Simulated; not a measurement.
# SiC+ (doublet): one geometry, many settings at distance Si1–C2 = 3.331 Å

What do other methods and options give for SiC+ (doublet) at this geometry, and how long do they take?

Program: an electronic-structure code, Gaussian basis. Level of theory: the settings change from run to run. These are calculated values, not measurements.

22 further runs of the same task are left out: 2 for a known fault of the program, 15 that didn't finish, 5 set aside as unsound or not needed.

### Step 1. The system

The geometry derives from a PBE0/def2-TZVP stationary point (not a proven minimum). One bond is set to the value named and the two fragments are kept rigid.

2 atoms, charge 1, spin multiplicity 2.

Atoms are counted from 1 here; the program's logs count them from 0.

No contacts short enough for the rule that draws bonds.

### Step 2. CASSCF(5,4)/def2-SVP

File in.yaml:

```yaml
crystal:
  periodic: [false, false, false]
  atoms:
    - {symbol: Si, position_ang: [0.000000, 0.000000, 0.000000]}
    - {symbol: C, position_ang: [0.000000, 0.000000, 3.331000]}
basis:
  gaussian: {orbitals: def2-SVP}
total_charge: 1
magnetization: {spin_polarized: false, initial_magnetization: 1}
correlation: {active_space: {window: {electrons: 5, orbitals: 4}}}
scf: {lower_state_search: off}
```

The run is started by

```bash
$ dft run in.yaml --threads 1 --pin off --events-out ev --progress --plain --max-ram 2393MiB
```

The program printed:

```text
Functional definition: HF
  name "HF"
  cite "Fock, Z. Phys. 61, 126 (1930) doi:10.1007/BF01340294"
  parent pbe
  exchange = exact_x
  correlation = 0
these checks for a lower state are left out or cut short: stability, starts, cluster_reference, orbital_swaps, neighbouring_geometries, increment
312 factors; integrals over basis functions are off by at most 3.6e-4 eV
mean field evaluation 1: about -8866.1282 eV, gradient 2.4e1 eV
mean field evaluation 2: about -8866.1387 eV, gradient 2.4e1 eV
mean field evaluation 4: about -8869.2820 eV, gradient 1.9e1 eV
mean field evaluation 8: about -8872.2622 eV, gradient 8.5e-2 eV
mean field -8872.26474841 eV, -326.0497156671 hartree, gradient 8.2e-6 eV, S^2 0.750000; 0 other end points of the search recorded, 0 dependent functions left out
reference -8872.26474841 eV, -326.0497156671 hartree; 10, 9 occupied and 22, 23 virtual orbitals, 312 factors
state -8872.67617474 eV, -326.0648353059 hartree
Total energy: -8872.67617474 eV, -326.0648353059 hartree
Checks for a lower state left out: stability, starts, cluster_reference, orbital_swaps, neighbouring_geometries, increment
```

Wall time 0.48 s (1 thread of AMD EPYC 7R43, shared host).

From the report: 24 determinants; active occupations 2.00, 1.96, 1.00, 0.04.

### Step 3. CCSD(T)/def2-mTZVP

File in.yaml:

```yaml
crystal:
  periodic: [false, false, false]
  atoms:
    - {symbol: Si, position_ang: [0.000000, 0.000000, 0.000000]}
    - {symbol: C, position_ang: [0.000000, 0.000000, 3.331000]}
basis:
  gaussian: {orbitals: def2-mTZVP}
total_charge: 1
magnetization: {spin_polarized: false, initial_magnetization: 1}
hamiltonian: {xc: {name: r2SCAN}}
correlation: {method: ccsd_t, electrons: valence}
```

The command is unchanged.

The program printed:

```text
Functional definition: r2SCAN
  name "r2SCAN"
  cite "Furness, Kaplan, Ning, Perdew & Sun, J. Phys. Chem. Lett. 11, 8208 (2020) doi:10.1021/acs.jpclett.0c02405"
  cite "Furness, Kaplan, Ning, Perdew & Sun, J. Phys. Chem. Lett. 11, 9248 (2020) doi:10.1021/acs.jpclett.0c03077"
  parent r2scan
  parameter k0 = 0.174
  parameter k1 = 0.065
  parameter a1 = 4.9479
  exchange = r2scan_x(k0 = k0, k1 = k1, a1 = a1)
  correlation = r2scan_c
354 factors; integrals over basis functions are off by at most 6.0e-4 eV
mean field evaluation 1: about -8880.0180 eV, gradient 4.4e1 eV
mean field evaluation 2: about -8880.0092 eV, gradient 4.4e1 eV
mean field evaluation 4: about -8883.3939 eV, gradient 4.1e1 eV
mean field evaluation 8: about -8893.4916 eV, gradient 1.2e1 eV
mean field evaluation 16: about -8894.2849 eV, gradient 1.9e-3 eV
mean field evaluation 32: about -8888.5580 eV, gradient 1.6e1 eV
mean field evaluation 64: about -8892.7085 eV, gradient 9.1e-6 eV
mean field evaluation 96: about -8894.0749 eV, gradient 2.2e0 eV
mean field evaluation 128: about -8893.9381 eV, gradient 6.9e0 eV
mean field evaluation 160: about -8891.4081 eV, gradient 8.7e0 eV
mean field evaluation 192: about -8893.8224 eV, gradient 7.4e0 eV
mean field evaluation 224: about -8865.3403 eV, gradient 3.1e1 eV
mean field -8894.28493967 eV, -326.8589427700 hartree, gradient 3.2e-6 eV, S^2 0.750000; 12 other end points of the search recorded, 0 dependent functions left out
mean field evaluation 256: about -8878.2018 eV, gradient 8.8e-1 eV
unrestricted determinant -8878.21223100 eV, -326.2682816209 hartree, S^2 1.7654
6 core orbitals not correlated: weight in the atoms' cores, before any rotation towards them, 1.000 or more for the frozen orbitals, at most 0.000 for the correlated occupied ones
reference -8875.27981703 eV, -326.1605173953 hartree; 4, 3 occupied and 31, 32 virtual orbitals, 354 factors
second order -4.42419988 eV of doubles, -0.41155868 eV of singles
cycle   1  -4.71176593 eV  change   -9.1e-1 eV  update   1.2e-1
cycle   2  -5.16575588 eV  change   -4.5e-1 eV  update   7.5e-2
cycle   3  -5.38705140 eV  change   -2.2e-1 eV  update   5.4e-2
cycle   4  -5.82098784 eV  change   -4.3e-1 eV  update   4.2e-2
cycle   5  -5.79823385 eV  change    2.3e-2 eV  update   2.4e-2
cycle   6  -5.85276055 eV  change   -5.5e-2 eV  update   2.0e-2
cycle   7  -5.93361587 eV  change   -8.1e-2 eV  update   1.7e-2
cycle   8  -5.84574555 eV  change    8.8e-2 eV  update   1.2e-2
cycle   9  -5.92250149 eV  change   -7.7e-2 eV  update   1.4e-2
cycle  10  -5.96073650 eV  change   -3.8e-2 eV  update   9.0e-3
cycle  11  -5.93201203 eV  change    2.9e-2 eV  update   6.5e-3
cycle  12  -5.99348763 eV  change   -6.1e-2 eV  update   8.8e-3
cycle  13  -5.98643457 eV  change    7.1e-3 eV  update   4.9e-3
cycle  14  -6.07153699 eV  change   -8.5e-2 eV  update   5.3e-3
cycle  15  -6.03155714 eV  change    4.0e-2 eV  update   2.5e-3
cycle  16  -6.05552721 eV  change   -2.4e-2 eV  update   1.9e-3
cycle  17  -6.05044790 eV  change    5.1e-3 eV  update   3.5e-4
cycle  18  -6.05473628 eV  change   -4.3e-3 eV  update   3.7e-4
cycle  19  -6.05513766 eV  change   -4.0e-4 eV  update   1.2e-4
cycle  20  -6.05438468 eV  change    7.5e-4 eV  update   7.9e-5
cycle  21  -6.05508924 eV  change   -7.0e-4 eV  update   4.7e-5
cycle  22  -6.05420442 eV  change    8.8e-4 eV  update   5.1e-5
cycle  23  -6.05457040 eV  change   -3.7e-4 eV  update   3.4e-5
cycle  24  -6.05458708 eV  change   -1.7e-5 eV  update   8.9e-6
cycle  25  -6.05458638 eV  change    7.0e-7 eV  update   5.3e-6
cycle  26  -6.05458126 eV  change    5.1e-6 eV  update   3.1e-6
cycle  27  -6.05458008 eV  change    1.2e-6 eV  update   1.9e-6
perturbative correction -0.26993053 eV, -0.0099197640 hartree
WARN: these amplitudes may be one of several solutions (largest doubles amplitude 0.30, level shift 4.50 eV)
Total energy: -8881.60432764 eV, -326.3929388731 hartree
```

It took 12 s on 1 thread of AMD EPYC 7R43, shared host.

From the report: correlation -6.3245 eV; T1 0.169; largest double amplitude 0.30. The orbitals are Kohn-Sham ones, so correlation energy and T1 don't compare with those on Hartree-Fock orbitals. The report flags that the cluster equations may have other roots.

### Step 4. HF/cc-pVDZ

File in.yaml:

```yaml
crystal:
  periodic: [false, false, false]
  atoms:
    - {symbol: Si, position_ang: [0.000000, 0.000000, 0.000000]}
    - {symbol: C, position_ang: [0.000000, 0.000000, 3.331000]}
basis:
  gaussian: {orbitals: cc-pVDZ}
total_charge: 1
magnetization: {spin_polarized: false, initial_magnetization: 1}
hamiltonian: {xc: hf}
accuracy: high
output: {orbitals: {seedname: orbitals}}
```

Same command.

The program printed:

```text
Functional definition: HF
  name "HF"
  cite "Fock, Z. Phys. 61, 126 (1930) doi:10.1007/BF01340294"
  parent pbe
  exchange = exact_x
  correlation = 0
589 factors; integrals over basis functions are off by at most 3.0e-9 eV
mean field evaluation 1: about -8870.1875 eV, gradient 2.4e1 eV
mean field evaluation 2: about -8870.1880 eV, gradient 2.4e1 eV
mean field evaluation 4: about -8873.1334 eV, gradient 1.8e1 eV
mean field evaluation 8: about -8876.0671 eV, gradient 1.0e-1 eV
mean field evaluation 16: about -8876.0659 eV, gradient 1.2e-8 eV
mean field evaluation 32: about -8875.8714 eV, gradient 6.1e-1 eV
mean field evaluation 64: about -8876.0650 eV, gradient 3.1e-1 eV
mean field evaluation 96: about -8875.4429 eV, gradient 9.1e-8 eV
mean field evaluation 128: about -8872.2609 eV, gradient 1.9e0 eV
mean field evaluation 160: about -8875.2890 eV, gradient 3.5e-1 eV
mean field -8876.06586680 eV, -326.1894041912 hartree, gradient 4.9e-8 eV, S^2 0.750000; 8 other end points of the search recorded, 0 dependent functions left out
reference -8876.06586680 eV, -326.1894041912 hartree; 10, 9 occupied and 22, 23 virtual orbitals, 589 factors
Total energy: -8876.06586680 eV, -326.1894041912 hartree
```

Wall time 0.75 s (1 thread of AMD EPYC 7R43, shared host).

### Step 5. NEVPT4(SD)(15,8)/STO-3G

File in.yaml:

```yaml
crystal:
  periodic: [false, false, false]
  atoms:
    - {symbol: Si, position_ang: [0.000000, 0.000000, 0.000000]}
    - {symbol: C, position_ang: [0.000000, 0.000000, 3.331000]}
basis:
  gaussian: {orbitals: STO-3G}
total_charge: 1
magnetization: {spin_polarized: false, initial_magnetization: 1}
correlation: {method: fic_nevpt4_sd, electrons: all, active_space: {window: {electrons: 15, orbitals: 8}, states: [{multiplicity: 2, weights: [1, 1, 1, 1]}]}}
```

Launched as before.

The program printed:

```text
Functional definition: HF
  name "HF"
  cite "Fock, Z. Phys. 61, 126 (1930) doi:10.1007/BF01340294"
  parent pbe
  exchange = exact_x
  correlation = 0
205 factors; integrals over basis functions are off by at most 2.6e-8 eV
mean field evaluation 1: about -8762.6103 eV, gradient 1.7e1 eV
mean field evaluation 2: about -8762.6146 eV, gradient 1.7e1 eV
mean field evaluation 4: about -8745.4394 eV, gradient 2.3e1 eV
mean field evaluation 8: about -8772.8420 eV, gradient 1.5e-1 eV
mean field evaluation 16: about -8769.7860 eV, gradient 2.7e-3 eV
mean field evaluation 32: about -8768.2591 eV, gradient 5.3e0 eV
mean field evaluation 64: about -8773.4428 eV, gradient 3.2e-3 eV
mean field evaluation 96: about -8771.8317 eV, gradient 1.5e0 eV
mean field evaluation 128: about -8774.0287 eV, gradient 2.9e-1 eV
mean field evaluation 160: about -8774.0303 eV, gradient 7.4e-2 eV
mean field evaluation 192: about -8773.6487 eV, gradient 5.1e-6 eV
mean field evaluation 224: about -8772.8226 eV, gradient 1.1e0 eV
mean field -8774.03061349 eV, -322.4396777940 hartree, gradient 1.1e-6 eV, S^2 0.750000; 23 other end points of the search recorded, 0 dependent functions left out
reference -8774.03061349 eV, -322.4396777940 hartree; 10, 9 occupied and 4, 5 virtual orbitals, 205 factors
state -8772.88385784 eV, -322.3975353012 hartree
state -8770.95887163 eV, -322.3267933629 hartree
state -8763.07582742 eV, -322.0370968316 hartree
state -8760.48567740 eV, -321.9419105738 hartree
state -8772.88385784 eV, -322.3975353012 hartree; corrected -8775.00423587 eV, -322.4754577568 hartree
state -8770.95887163 eV, -322.3267933629 hartree; corrected -8888.34319771 eV, -326.6405877806 hartree
state -8763.07582742 eV, -322.0370968316 hartree; corrected -8765.07525611 eV, -322.1105744807 hartree
state -8760.48567740 eV, -321.9419105738 hartree; corrected -8787.49962321 eV, -322.9346547716 hartree
WARN: 4 active orbitals are nearly empty or full. The corrections depend on them more than the energy does, and are more stable in an active space without them
WARN: the results are in doubt because a perturber of the state at -8770.95887163 eV, -322.3267933629 hartree has the amplitude 5.99; its orbitals belong in the active space
WARN: the results are in doubt because a perturber of the state at -8760.48567740 eV, -321.9419105738 hartree has the amplitude 2.30; its orbitals belong in the active space
Total energy: -8803.98057823 eV, -323.5403186974 hartree
In doubt: a perturber of the state at -8770.95887163 eV, -322.3267933629 hartree has the amplitude 5.99; its orbitals belong in the active space
In doubt: a perturber of the state at -8760.48567740 eV, -321.9419105738 hartree has the amplitude 2.30; its orbitals belong in the active space
```

Wall time 3 s (1 thread of AMD EPYC 7R43, shared host).

From the report: 5 determinants; active occupations (of the averaged states) 2.00, 2.00, 2.00, 2.00, 1.75, 1.75, 1.75, 1.75. Mind the lines of doubt at the end of the log.

### Step 6. NEVPT2(3,2)/cc-pVDZ

File in.yaml:

```yaml
crystal:
  periodic: [false, false, false]
  atoms:
    - {symbol: Si, position_ang: [0.000000, 0.000000, 0.000000]}
    - {symbol: C, position_ang: [0.000000, 0.000000, 3.331000]}
basis:
  gaussian: {orbitals: cc-pVDZ}
total_charge: 1
magnetization: {spin_polarized: false, initial_magnetization: 1}
correlation: {method: sc_nevpt2, electrons: valence, active_space: {window: {electrons: 3, orbitals: 2}}}
accuracy: high
```

The command is unchanged.

The program printed:

```text
Functional definition: HF
  name "HF"
  cite "Fock, Z. Phys. 61, 126 (1930) doi:10.1007/BF01340294"
  parent pbe
  exchange = exact_x
  correlation = 0
589 factors; integrals over basis functions are off by at most 3.0e-9 eV
mean field evaluation 1: about -8870.1875 eV, gradient 2.4e1 eV
mean field evaluation 2: about -8870.1880 eV, gradient 2.4e1 eV
mean field evaluation 4: about -8873.1334 eV, gradient 1.8e1 eV
mean field evaluation 8: about -8876.0671 eV, gradient 1.0e-1 eV
mean field evaluation 16: about -8876.0659 eV, gradient 1.2e-8 eV
mean field evaluation 32: about -8876.0949 eV, gradient 2.1e-1 eV
mean field evaluation 64: about -8875.4429 eV, gradient 1.7e-6 eV
mean field evaluation 96: about -8876.0764 eV, gradient 4.3e-1 eV
mean field evaluation 128: about -8875.4769 eV, gradient 2.7e0 eV
mean field evaluation 160: about -8875.7677 eV, gradient 2.0e0 eV
mean field evaluation 192: about -8875.2882 eV, gradient 3.4e-1 eV
mean field evaluation 224: about -8873.1410 eV, gradient 3.4e0 eV
mean field evaluation 256: about -8875.2556 eV, gradient 2.3e-3 eV
mean field -8876.06586680 eV, -326.1894041912 hartree, gradient 4.9e-8 eV, S^2 0.750000; 21 other end points of the search recorded, 0 dependent functions left out
reference -8876.06586680 eV, -326.1894041912 hartree; 10, 9 occupied and 22, 23 virtual orbitals, 589 factors
state -8876.06586680 eV, -326.1894041912 hartree
state -8876.06586680 eV, -326.1894041912 hartree; corrected -8878.97406168 eV, -326.2962783821 hartree
state -8875.79089784 eV, -326.1792992683 hartree
state -8875.79089784 eV, -326.1792992683 hartree; corrected -8879.19182329 eV, -326.3042809734 hartree
state -8875.79089784 eV, -326.1792992683 hartree; corrected -8879.19182329 eV, -326.3042809734 hartree
WARN: 1 active orbitals are nearly empty or full. The corrections depend on them more than the energy does, and are more stable in an active space without them
WARN: the results are in doubt because another end's mean lies 0.275 eV lower, and its corrected mean 0.218 eV higher
Total energy: -8879.19182329 eV, -326.3042809734 hartree
In doubt: another end's mean lies 0.275 eV lower, and its corrected mean 0.218 eV higher
```

Wall time 3.1 s (1 thread of AMD EPYC 7R43, shared host).

From the report: 1 determinant; active occupations 2.00, 1.00. Mind the lines of doubt at the end of the log.

(Part 1 of 2 ends here.)
